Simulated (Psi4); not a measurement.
# r2SCAN/def2-SVPD run of C3HN (SMILES C#CC#N)

Aim: the vertical singlet–triplet gap of C3HN at r2SCAN/def2-SVPD, from 2 runs. 

The calculation is run with Psi4 1.11.

1 further run of the same task is left out (it didn't finish).

**What was measured.**

NIST CCCBDB quotes, for the gas: dipole moment 3.72 D.

The results are compared with them further down.

### Step 1. The molecule

C3HN has 5 atoms, charge 0, and is taken as a singlet. SMILES: `C#CC#N`. The coordinates come from a PBE0-D4/def2-TZVP relaxation.

Bond lengths: C1–C2 1.201 Å, C2–C3 1.369 Å, C3–N4 1.154 Å, C1–H5 1.066 Å. Angles: C1–C2–C3 180.0°, C2–C3–N4 180.0°, C2–C1–H5 179.9°.

### Step 2. A single-point energy at r2SCAN/def2-SVPD

c3hn.inp

```
memory 1600 mb

molecule {
  C     -0.137800     1.253000     0.148800
  C     -0.000300     0.068900     0.002100
  C      0.157500    -1.280600    -0.165000
  N      0.291100    -2.418400    -0.305600
  H     -0.260600     2.303500     0.278300
  units angstrom
  symmetry c1
  no_reorient
  no_com
}

set {
  basis def2-SVPD
  reference rks
  puream true
  e_convergence 1e-09
  d_convergence 1e-08
  scf_type pk
  dft_radial_points 99
  dft_spherical_points 590
}

result, w = energy("r2scan", return_wfn=True)
oeprop(w, "MAYER_INDICES", "DIPOLE", "QUADRUPOLE")
print_variables()
```

Started as:

```
$ psi4 c3hn.inp c3hn.out -n 1
```

c3hn.out:

```text
[...]
  Running in c1 symmetry.
[...]
  Nuclear repulsion =   77.250015080974151
[...]
  Multiplicity = 1
[...]
  Nalpha       = 13
  Nbeta        = 13
[...]
    Number of basis functions: 88
[...]
   @RKS iter   1:  -169.15220154733908   -4.11471e-01   6.70711e-03 ADIIS/DIIS
[...]
   @RKS iter  11:  -169.34550392314807   -2.81375e-12   4.19621e-09 DIIS
[...]
    Orbital Energies [Eh]
    ---------------------
    Doubly Occupied:
       1A    -14.203989     2A    -10.125363     3A    -10.119075
       4A    -10.114715     5A     -0.893893     6A     -0.778890
       7A     -0.653192     8A     -0.531046     9A     -0.385458
      10A     -0.385458    11A     -0.354253    12A     -0.298970
      13A     -0.298970
[...]
  @RKS Final Energy:  -169.34550392314807
   => Energetics <=
    Nuclear Repulsion Energy =             77.2500150809741513
    One-Electron Energy =                -379.7313782720401605
    Two-Electron Energy =                 156.3916744016492260
    DFT Exchange-Correlation Energy =     -23.2558151337312893
    Empirical Dispersion Energy =           0.0000000000000000
    VV10 Nonlocal Energy =                  0.0000000000000000
    Total Energy =                       -169.3455039231480725
[...]
 Multipole Moments:
 ------------------------------------------------------------------------------------
     Multipole            Electronic (a.u.)      Nuclear  (a.u.)        Total (a.u.)
 ------------------------------------------------------------------------------------
 L = 1.  Multiply by 2.5417464519 to convert [e a0] to [Debye]
 Dipole X            :         -3.7552551            3.5781964           -0.1770587
 Dipole Y            :         28.6823344          -27.1695374            1.5127971
 Dipole Z            :          3.8634072           -3.6764622            0.1869450
 Magnitude           :                                                    1.5345531
 L = 2.  Multiply by 1.3450342976 to convert [e a0^2] to [Debye ang]
 Quadrupole XX       :        -20.1291081            3.2991565          -16.8299516
 Quadrupole XY       :         28.0297173          -27.7633764            0.2663410
[...]
```

Wall time 21 s (1 thread of Intel Xeon 6975P-C (Granite Rapids), shared host); peak memory 0.87 GiB.

### Step 3. The triplet: energy and gradient at U-r2SCAN/def2-SVPD

calc.inp

```
memory 1600 MB

molecule {
  0 3
  C     -0.137800     1.253000     0.148800
  C     -0.000300     0.068900     0.002100
  C      0.157500    -1.280600    -0.165000
  N      0.291100    -2.418400    -0.305600
  H     -0.260600     2.303500     0.278300
  symmetry c1
  no_reorient
  no_com
}

set basis def2-SVPD
set reference uks
set puream true
set e_convergence 1e-09
set d_convergence 1e-08
set scf_type pk
set dft_radial_points 99
set dft_spherical_points 590
set maxiter 100

e_tot, wfn = gradient("r2scan", return_wfn=True)
```

Started as:

```
$ psi4 -n 1 calc.inp calc.out
```

calc.out:

```text
[...]
  Running in c1 symmetry.
[...]
  Nuclear repulsion =   77.250015080974151
[...]
  Multiplicity = 3
[...]
  Nalpha       = 14
  Nbeta        = 12
[...]
    Number of basis functions: 88
[...]
   @UKS iter   1:  -169.00358343724923   -2.62853e-01   6.17989e-03 DIIS/ADIIS
[...]
   @UKS iter  54:  -169.18599071909691   -4.06430e-12   4.06965e-09 DIIS
[...]
   @S^2 Observed:                2.012161011E+00
[...]
    Orbital Energies [Eh]
    ---------------------
    Alpha Occupied:
       1A    -14.205457     2A    -10.136464     3A    -10.124921
       4A    -10.119376     5A     -0.911229     6A     -0.814648
       7A     -0.659137     8A     -0.540015     9A     -0.421918
      10A     -0.390580    11A     -0.362747    12A     -0.350451
      13A     -0.313056    14A     -0.138640
    Alpha Virtual:
      15A     -0.097108    16A      0.031463    17A      0.046712
      18A      0.065637    19A      0.093582    20A      0.097703
      21A      0.143055    22A      0.197186    23A      0.197324
      24A      0.201366    25A      0.213964    26A      0.232545
[...]
  @UKS Final Energy:  -169.18599071909691
   => Energetics <=
    Nuclear Repulsion Energy =             77.2500150809741513
    One-Electron Energy =                -379.4438883606295576
    Two-Electron Energy =                 156.3062177122400840
    DFT Exchange-Correlation Energy =     -23.2983351516815951
    Empirical Dispersion Energy =           0.0000000000000000
    VV10 Nonlocal Energy =                  0.0000000000000000
    Total Energy =                       -169.1859907190969068
[...]
 Multipole Moments:
 ------------------------------------------------------------------------------------
     Multipole            Electronic (a.u.)      Nuclear  (a.u.)        Total (a.u.)
 ------------------------------------------------------------------------------------
 L = 1.  Multiply by 2.5417464519 to convert [e a0] to [Debye]
 Dipole X            :         -3.7547919            3.5781964           -0.1765955
 Dipole Y            :         28.6780883          -27.1695374            1.5085509
 Dipole Z            :          3.8628818           -3.6764622            0.1864197
 Magnitude           :                                                    1.5302497
[...]
  -Total Gradient:
     Atom            X                  Y                   Z
    ------   -----------------  -----------------  -----------------
       1        0.021422015672    -0.184895810326    -0.022935251453
       2       -0.028901531256     0.248453321161     0.030804047736
       3        0.022189677596    -0.189348038424    -0.023439665239
       4       -0.015325881342     0.130716857790     0.016166323798
       5        0.000621963895    -0.004973830592    -0.000600907160
[...]
```

Run time: 2.2 min. Hardware: 1 thread of Intel Xeon 6975P-C (Granite Rapids), shared host; peak memory 0.87 GiB.

### Step 4. What came out

Level: r2SCAN/def2-SVPD.

| quantity | value |
| --- | --- |
| singlet: total energy | -169.34550 Eh |
| singlet: dipole moment | 3.90 D |
| singlet: HOMO energy | -8.14 eV |
| singlet: LUMO energy | -2.45 eV |
| singlet: HOMO–LUMO gap | 5.68 eV |
| triplet: total energy | -169.18599 Eh |
| triplet: dipole moment | 3.89 D |
| triplet: HOMO energy (highest over α and β) | -3.77 eV |
| triplet: ⟨S²⟩ | 2.012 |
| triplet: largest force on an atom | 12.959 eV/Å |
| vertical energy of the triplet above the singlet | 4.341 eV |

At this shape the triplet lies 4.34 eV (419 kJ/mol) above the singlet. At r2SCAN/def2-SVPD: The measured dipole moment is 3.72 D (NIST CCCBDB); the computed value is 0.18 D (5 %) too high.
